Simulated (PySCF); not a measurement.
Molecule: `InChI=1S/H4Si/h1H4`.

Geometry (Å), atoms numbered from 1 in this order:
```xyz
5

Si    0.0186   -0.0207   -0.0194
H    -0.1754    1.2070   -0.8463
H    -0.7291    0.1209    1.2649
H     1.4723   -0.2027    0.2677
H    -0.4943   -1.2092   -0.7634
```

Spin–spin couplings on one PBE0-D3(BJ)/def2-SVP geometry, PySCF 2.14.0 with density-fitted response routines, gas phase, non-relativistic, equivalent pairs averaged; isotopes 29Si, 1H; basis pcJ-1.

Reference values (Hz): 1J(Si1,H2) = -201.9 (measured; gas; Rusakov and Rusakova, Molecules 2022, 27, 6145).

Q: How do the couplings (Hz) change with the functional? Times are CPU seconds on shared hosts with different chips, so compare them loosely.

A: 
```
functional  functions  1J(Si1,H2)  abs. error  core-s
        HF         71      -255.2        53.3    0.43
       LDA         71      -173.8        28.1    0.94
       PBE         71      -194.5         7.4     1.4
       KT2         71      -221.6        19.7     1.7
     B3LYP         71      -217.7        15.8     1.4
      PBE0         71      -202.0         0.1     1.2
     B97-2         71      -215.3        13.4     1.2
 BHandHLYP         71      -230.0        28.1     1.7
 CAM-B3LYP         71      -212.9        11.0       2
```

Errors compare magnitudes, without vibrational corrections. Closest: PBE0; furthest: HF.

Hardware used for the timed runs behind this: one thread of various AMD EPYC, Arm Neoverse and Intel Xeon processors. The machines were shared with other jobs.
